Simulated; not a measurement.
AgF:
```yaml
crystal:
  lattice:
    - [0.00000, 2.46054, 2.46054]
    - [2.46054, 0.00000, 2.46054]
    - [2.46054, 2.46054, 0.00000]
  atoms:
    - { symbol: Ag, position: [0.00000, 0.00000, 0.00000] }
    - { symbol: F, position: [0.50000, 0.50000, 0.50000] }
```

Relaxed with r²SCAN. Special points in fractions of this cell's reciprocal vectors: Γ (0.000, 0.000, 0.000); X (0.500, 0.000, 0.500); U (0.625, 0.250, 0.625); K (0.375, 0.375, 0.750); L (0.500, 0.500, 0.500); W (0.500, 0.250, 0.750).

Task: List the band energies nearest the Fermi level at these points for the unnamed program at the r²SCAN level (PAW).

Result: In eV from the Fermi level; about four levels below and three above (degenerate sets whole), none deeper than 8.9 eV; … stands for higher levels left out; points with the same levels are listed once.

```json
[
 {"k": "Γ", "below": "-1.96 -1.96 -1.96 -1.57 -1.57 -0.11", "above": "…"},
 {"k": "X", "below": "-1.55 -1.27 -1.16 -1.16", "above": "6.04 …"},
 {"k": "U", "below": "-1.27 -1.25 -1.24 -0.61", "above": "6.72 …"},
 {"k": "L", "below": "-1.40 -1.40 -1.30 -0.08 -0.08", "above": "5.38 …"},
 {"k": "W", "below": "-1.61 -1.61 -1.47 -1.16 -0.48", "above": "6.96 …"}
]
```

Space group Fm-3m (rock salt). The workflow started from a Materials Project entry (that database holds measured and hypothetical structures alike); the Crystallography Open Database files this formula in space group No. 225, but the cells were not matched. Its standing as an ambient phase is unchecked. The cell was relaxed with r²SCAN under the symmetry of its start; its stability against distortions is not shown here. The run is not spin-polarised. The measured gap is 2.80 eV (0 K or low temperature; 5 K; as given in arXiv:1206.3780), which this level misses. The Fermi level of a semimetal is unsure by some 0.05 eV on such meshes. Scalar-relativistic: spin–orbit coupling is off unless named, which matters more the heavier the elements.

Potentials: the later of the program's two PAW sets.
